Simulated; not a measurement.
La₂O₃ (La2O3 or Ni2Al3 type): measured values beside static-lattice DFT from the program (plane waves, PAW), each functional on its own relaxed cell.

Basis and source of the measured values:
- a: room temperature; 300 K; as given in Juan A. Santana, Jaron T. Krogel, Paul R. C. Kent et al., The Journal of Chemical Physics (2016), arXiv:1608.06321
- c: temperature not stated; as given in arXiv:1107.4261
- gap: optical gap; temperature not stated; phase assumed; as given in arXiv:1208.0503
- ΔH_f: room temperature; 298 K; as given in Yubo Zhang, Daniil A. Kitchaev, Julia Yang et al., npj Computational Materials (2018), doi:10.1038/s41524-018-0065-z

| quantity | measured | PBE | r²SCAN |
|---|---|---|---|
| a (Å) | 3.934 | 3.941 | [?] |
| c (Å) | 6.130 | 6.188 | [?] |
| gap (eV) | 5.50 | 3.83 | [?] |
| ΔH_f (eV/atom) | -3.72 | -3.38 | [?] |

Q: Some entries are withheld; supply them.

A: 
- a (Å), r²SCAN: 3.935
- c (Å), r²SCAN: 6.126
- gap (eV), r²SCAN: 4.23
- ΔH_f (eV/atom), r²SCAN: -3.65

Where the basis is not the static lattice, differences also hold thermal and zero-point effects, which the calculations leave out.

All cells were relaxed under the symmetry of their starts (and spin orders); stability against distortions was not tested throughout. Scalar-relativistic: spin–orbit coupling is off unless named, which matters more the heavier the elements.

Potentials: the earlier of the program's two PAW sets. The files were generated under PBE; for other functionals the program regenerates the frozen cores, and for LDA and PBEsol the local potential too.

The program is a plane-wave DFT code.

Formation energies count from the lowest solids of the elements computed at the same level, not from gases.
